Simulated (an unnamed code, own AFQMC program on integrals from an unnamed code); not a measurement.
# CH2B (doublet): AFQMC on the coupled-cluster ladder at distance B1–C2 = 1.880 Å, cc-pVDZ

How near does AFQMC come to the top of the ladder for CH2B (doublet)?

The runs use the unnamed code, Gaussian basis, and an in-house AFQMC program on its integrals; all values are calculated; cc-pVDZ, frozen cores.

To be run: PBE (unrestricted); r2SCAN (unrestricted); PBE0 (unrestricted); B3LYP (unrestricted); wB97M-V (unrestricted); B2PLYP (unrestricted); CCSD(T) on ROHF; CCSDT(Q) on ROHF; Phaseless AFQMC, CISD trial on ROHF; CCSD(T) on UHF; CCSDT(Q) on UHF; Phaseless AFQMC, CISD trial on UHF.

## (1) What is computed

The geometry derives from a PBE0/def2-TZVP stationary point (not a proven minimum). One bond is set to the value named and the two fragments are kept rigid.

4 atoms, charge 0, spin multiplicity 2.

Atoms are counted from 1 here; the program's logs count them from 0.

Bond lengths: C2–H3 1.086 Å, C2–H4 1.086 Å. Angles: H3–C2–H4 116.9°.

## (2) PBE (unrestricted)

Contents of in.yaml:

```yaml
crystal:
  periodic: [false, false, false]
  atoms:
    - {symbol: B, position_ang: [0.000000, 0.000000, 1.107825]}
    - {symbol: C, position_ang: [0.000000, 0.000000, -0.772175]}
    - {symbol: H, position_ang: [0.000000, -0.925158, -1.340525]}
    - {symbol: H, position_ang: [0.000000, 0.925158, -1.340525]}
basis:
  gaussian: {orbitals: cc-pVDZ}
magnetization: {spin_polarized: true, initial_magnetization: 1}
hamiltonian: {xc: {name: PBE}}
output: {orbitals: {seedname: orbitals}}
```

Run with:

```sh
> dft run in.yaml --threads 1 --pin off --events-out ev --progress --plain --max-ram 1382MiB
```

Log:

```text
Functional definition: PBE
  name "PBE"
  cite "Perdew, Burke & Ernzerhof, Phys. Rev. Lett. 77, 3865 (1996) doi:10.1103/PhysRevLett.77.3865"
  parent pbe
  parameter kappa = 0.804
  parameter beta = 0.06672455060314922
  exchange = pbe_x(kappa = kappa, mu = beta*pi^2/3)
  correlation = pbe_c(beta = beta)
450 factors; their error is unknown
mean field evaluation 1: about -1723.4818 eV, gradient 4.5e1 eV
mean field evaluation 2: about -1566.7529 eV, gradient 1.2e2 eV
mean field evaluation 4: about -1736.4800 eV, gradient 8.2e0 eV
mean field evaluation 8: about -1737.2122 eV, gradient 1.1e-1 eV
mean field evaluation 16: about -1737.1888 eV, gradient 6.3e-5 eV
mean field evaluation 32: about -1735.4504 eV, gradient 9.8e0 eV
mean field evaluation 64: about -1737.1888 eV, gradient 1.2e-5 eV
mean field -1737.18884702 eV, -63.8405126191 hartree, gradient 1.2e-5 eV, S^2 0.754210; 6 other end points of the search recorded, 0 dependent functions left out
reference -1737.18887322 eV, -63.8405135820 hartree; 7, 6 occupied and 31, 32 virtual orbitals, 450 factors
Total energy: -1737.18887322 eV, -63.8405135820 hartree
```

It took 1.5 s on 1 thread of AMD EPYC 9R14 (Zen 4), shared host.

From the report: ⟨S²⟩ of the determinant 0.754 (pure doublet: 0.75).

## (3) r2SCAN (unrestricted)

Changes to in.yaml since step 2:

```diff
@@ -10,3 +10,2 @@
 magnetization: {spin_polarized: true, initial_magnetization: 1}
-hamiltonian: {xc: {name: PBE}}
-output: {orbitals: {seedname: orbitals}}
+hamiltonian: {xc: {name: r2SCAN}}
```

The command is unchanged.

Log (excerpt; [...] marks lines left out):

```text
Functional definition: r2SCAN
  name "r2SCAN"
  cite "Furness, Kaplan, Ning, Perdew & Sun, J. Phys. Chem. Lett. 11, 8208 (2020) doi:10.1021/acs.jpclett.0c02405"
  cite "Furness, Kaplan, Ning, Perdew & Sun, J. Phys. Chem. Lett. 11, 9248 (2020) doi:10.1021/acs.jpclett.0c03077"
  parent r2scan
[...]
450 factors; their error is unknown
[...]
mean field -1738.76892787 eV, -63.8985795195 hartree, gradient 4.2e-6 eV, S^2 0.919990; 10 other end points of the search recorded, 0 dependent functions left out
reference -1738.76893649 eV, -63.8985798361 hartree; 7, 6 occupied and 31, 32 virtual orbitals, 450 factors
Total energy: -1738.76893649 eV, -63.8985798361 hartree
```

Run time: 4.5 s. Hardware: 1 thread of AMD EPYC 9R14 (Zen 4), shared host.

From the report: ⟨S²⟩ of the determinant 0.920 (pure doublet: 0.75).

## (4) PBE0 (unrestricted)

Changes to in.yaml since step 3:

```diff
@@ -10,2 +10,3 @@
 magnetization: {spin_polarized: true, initial_magnetization: 1}
-hamiltonian: {xc: {name: r2SCAN}}
+hamiltonian: {xc: {name: PBE0}}
+output: {orbitals: {seedname: orbitals}}
```

Same command.

Log (excerpt; [...] marks lines left out):

```text
Functional definition: PBE0
  name "PBE0"
  cite "Adamo & Barone, J. Chem. Phys. 110, 6158 (1999) doi:10.1063/1.478522"
  cite "Perdew, Burke & Ernzerhof, Phys. Rev. Lett. 77, 3865 (1996) doi:10.1103/PhysRevLett.77.3865"
  parent pbe
[...]
352 factors; integrals over basis functions are off by at most 1.2e-3 eV
[...]
mean field -1737.53662294 eV, -63.8532931486 hartree, gradient 5.5e-6 eV, S^2 0.755312; 7 other end points of the search recorded, 0 dependent functions left out
reference -1737.53664287 eV, -63.8532938807 hartree; 7, 6 occupied and 31, 32 virtual orbitals, 352 factors
Total energy: -1737.53664287 eV, -63.8532938807 hartree
```

Run time: 1.3 s. Hardware: 1 thread of AMD EPYC 9R14 (Zen 4), shared host.

From the report: ⟨S²⟩ of the determinant 0.755 (pure doublet: 0.75).

## (5) B3LYP (unrestricted)

Changes to in.yaml since step 4:

```diff
@@ -10,3 +10,2 @@
 magnetization: {spin_polarized: true, initial_magnetization: 1}
-hamiltonian: {xc: {name: PBE0}}
-output: {orbitals: {seedname: orbitals}}
+hamiltonian: {xc: {name: B3LYP}}
```

The command is unchanged.

Log (excerpt; [...] marks lines left out):

```text
Functional definition: B3LYP
  name "B3LYP"
  cite "Stephens, Devlin, Chabalowski & Frisch, J. Phys. Chem. 98, 11623 (1994) doi:10.1021/j100096a001"
  cite "Becke, Phys. Rev. A 38, 3098 (1988) doi:10.1103/PhysRevA.38.3098"
  cite "Lee, Yang & Parr, Phys. Rev. B 37, 785 (1988) doi:10.1103/PhysRevB.37.785"
  cite "Vosko, Wilk & Nusair, Can. J. Phys. 58, 1200 (1980) doi:10.1139/p80-159"
[...]
352 factors; integrals over basis functions are off by at most 1.2e-3 eV
[...]
mean field -1740.15160701 eV, -63.9493920404 hartree, gradient 1.6e-5 eV, S^2 0.754149; 5 other end points of the search recorded, 0 dependent functions left out
reference -1740.15178759 eV, -63.9493986767 hartree; 7, 6 occupied and 31, 32 virtual orbitals, 352 factors
Total energy: -1740.15178759 eV, -63.9493986767 hartree
```

Wall time 1.3 s (1 thread of AMD EPYC 9R14 (Zen 4), shared host).

From the report: ⟨S²⟩ of the determinant 0.754 (pure doublet: 0.75).

## (6) wB97M-V (unrestricted)

Changes to in.yaml since step 5:

```diff
@@ -10,2 +10,3 @@
 magnetization: {spin_polarized: true, initial_magnetization: 1}
-hamiltonian: {xc: {name: B3LYP}}
+hamiltonian: {xc: {name: wB97M-V}}
+output: {orbitals: {seedname: orbitals}}
```

Same command.

Log (excerpt; [...] marks lines left out):

```text
Functional definition: wB97M-V
  name "wB97M-V"
  cite "Mardirossian & Head-Gordon, J. Chem. Phys. 144, 214110 (2016) doi:10.1063/1.4952647"
  cite "Becke, J. Chem. Phys. 107, 8554 (1997) doi:10.1063/1.475007"
  cite "Vydrov & Van Voorhis, J. Chem. Phys. 133, 244103 (2010) doi:10.1063/1.3521275"
  # Of w^i u^j: cxij and so on, Table III.
[...]
  gx(w, u) = 1 - cx + cx01*u + cx10*w
  gss(w, u) = css00 + css04*u^4 + css10*w + css20*w^2 + css43*w^4*u^3
  gos(w, u) = cos00 + cos10*w + (cos20 + cos21*u)*w^2 + (cos60 + cos61*u)*w^6
[...]
      + integral(e_c_pw_mod_opposite_spin*gos(b97_w_opposite, b97_u_opposite)) + vv10(b, c)
352 factors; integrals over basis functions are off by at most 1.2e-3 eV
125 factors; integrals over basis functions are off by at most 6.5e-6 eV
[...]
mean field -1739.02589829 eV, -63.9080230080 hartree, gradient 2.1e-5 eV, S^2 0.754016; 2 other end points of the search recorded, 0 dependent functions left out
reference -1739.02592859 eV, -63.9080241217 hartree; 7, 6 occupied and 31, 32 virtual orbitals, 352 factors
Total energy: -1739.02592859 eV, -63.9080241217 hartree
```

It took 1.4 s on 1 thread of AMD EPYC 9R14 (Zen 4), shared host.

From the report: ⟨S²⟩ of the determinant 0.754 (pure doublet: 0.75).

## (7) B2PLYP (unrestricted)

Changes to in.yaml since step 6:

```diff
@@ -10,3 +10,3 @@
 magnetization: {spin_polarized: true, initial_magnetization: 1}
-hamiltonian: {xc: {name: wB97M-V}}
-output: {orbitals: {seedname: orbitals}}
+hamiltonian: {xc: {name: B2PLYP}}
+correlation: {electrons: outside_noble_gas}
```

The command is unchanged.

Log (excerpt; [...] marks lines left out):

```text
Functional definition: B2PLYP
  name "B2PLYP"
  cite "Grimme, J. Chem. Phys. 124, 034108 (2006) doi:10.1063/1.2148954"
  cite "Becke, Phys. Rev. A 38, 3098 (1988) doi:10.1103/PhysRevA.38.3098"
  cite "Lee, Yang & Parr, Phys. Rev. B 37, 785 (1988) doi:10.1103/PhysRevB.37.785"
[...]
352 factors; integrals over basis functions are off by at most 1.2e-3 eV
[...]
mean field -1736.28709346 eV, -63.8073737871 hartree, gradient 1.7e-6 eV, S^2 0.786428; 6 other end points of the search recorded, 0 dependent functions left out
2 core orbitals not correlated: weight in the atoms' cores, before any rotation towards them, 1.000 or more for the frozen orbitals, at most 0.000 for the correlated occupied ones
reference -1736.28720976 eV, -63.8073780608 hartree; 5, 4 occupied and 31, 32 virtual orbitals, 352 factors
second order -5.94605539 eV of doubles, -0.00000000 eV of singles
Total energy: -1737.89264471 eV, -63.8663767072 hartree
```

Wall time 1.8 s (1 thread of AMD EPYC 9R14 (Zen 4), shared host).

From the report: ⟨S²⟩ of the determinant 0.786 (pure doublet: 0.75).

## (8) CCSD(T) on ROHF

Changes to in.yaml since step 7:

```diff
@@ -9,4 +9,3 @@
   gaussian: {orbitals: cc-pVDZ}
-magnetization: {spin_polarized: true, initial_magnetization: 1}
-hamiltonian: {xc: {name: B2PLYP}}
-correlation: {electrons: outside_noble_gas}
+magnetization: {spin_polarized: false, initial_magnetization: 1}
+correlation: {method: ccsd_t, electrons: outside_noble_gas, hamiltonian_folder: ham}
```

Same command.

Log (excerpt; [...] marks lines left out):

```text
Functional definition: HF
  name "HF"
  cite "Fock, Z. Phys. 61, 126 (1930) doi:10.1007/BF01340294"
  parent pbe
[...]
352 factors; integrals over basis functions are off by at most 1.2e-3 eV
[...]
mean field -1728.83393779 eV, -63.5334753679 hartree, gradient 2.4e-6 eV, S^2 0.750000; 5 other end points of the search recorded, 0 dependent functions left out
[...]
determinant -1728.83393779 eV, -63.5334753679 hartree, with singles and doubles -1734.72574673 eV, -63.7499953531 hartree
determinant -1726.96506794 eV, -63.4647956677 hartree, with singles and doubles -1733.59712755 eV, -63.7085193631 hartree
determinant -1725.39188658 eV, -63.4069823192 hartree, with singles and doubles -1730.94317773 eV, -63.6109885060 hartree
2 core orbitals not correlated: weight in the atoms' cores, before any rotation towards them, 1.000 or more for the frozen orbitals, at most 0.000 for the correlated occupied ones
reference -1728.83393779 eV, -63.5334753679 hartree; 5, 4 occupied and 31, 32 virtual orbitals, 352 factors
second order -4.73335269 eV of doubles, -0.05832670 eV of singles
cycle   1  -5.89165060 eV  change    1.6e-4 eV  update   7.7e-4
[...]
cycle   8  -5.89165396 eV  change    3.6e-6 eV  update   1.1e-6
perturbative correction -0.16707522 eV, -0.0061399012 hartree
Total energy: -1734.89266697 eV, -63.7561295587 hartree
```

Wall time 1.4 s (1 thread of AMD EPYC 9R14 (Zen 4), shared host).

From the report: correlation -6.0587 eV; T1 0.022; largest double amplitude 0.10.

This run also writes the integrals to the folder ham.

## (9) CCSDT(Q) on ROHF

Changes to in.yaml since step 8:

```diff
@@ -10,2 +10,2 @@
 magnetization: {spin_polarized: false, initial_magnetization: 1}
-correlation: {method: ccsd_t, electrons: outside_noble_gas, hamiltonian_folder: ham}
+correlation: {method: ccsdt_q, electrons: outside_noble_gas}
```

Launched as before.

Log (excerpt; [...] marks lines left out):

```text
Functional definition: HF
  name "HF"
  cite "Fock, Z. Phys. 61, 126 (1930) doi:10.1007/BF01340294"
  parent pbe
[...]
698 factors; integrals over basis functions are off by at most 1.6e-7 eV
[...]
mean field -1728.83394454 eV, -63.5334756159 hartree, gradient 2.4e-6 eV, S^2 0.750000; 5 other end points of the search recorded, 0 dependent functions left out
[...]
determinant -1728.83394454 eV, -63.5334756159 hartree, with singles and doubles -1734.72574383 eV, -63.7499952464 hartree
determinant -1726.96507968 eV, -63.4647960994 hartree, with singles and doubles -1733.59712960 eV, -63.7085194384 hartree
determinant -1725.39189315 eV, -63.4069825606 hartree, with singles and doubles -1730.94318035 eV, -63.6109886023 hartree
2 core orbitals not correlated: weight in the atoms' cores, before any rotation towards them, 1.000 or more for the frozen orbitals, at most 0.000 for the correlated occupied ones
reference -1728.83394454 eV, -63.5334756159 hartree; 5, 4 occupied and 31, 32 virtual orbitals, 698 factors
second order -4.73336760 eV of doubles, -0.05832650 eV of singles
cycle   1  -5.50183776 eV  change   -7.1e-1 eV  update   8.5e-2
[...]
cycle  18  -6.09109573 eV  change    9.3e-7 eV  update   4.4e-7
perturbative correction -0.01047221 eV, -0.0003848466 hartree
Total energy: -1734.93551248 eV, -63.7577041020 hartree
```

Wall time 7.5 s (1 thread of AMD EPYC 9R14 (Zen 4), shared host).

From the report: correlation -6.1016 eV; T1 0.023; largest double amplitude 0.10.

(Continued in part 2 of 2.)
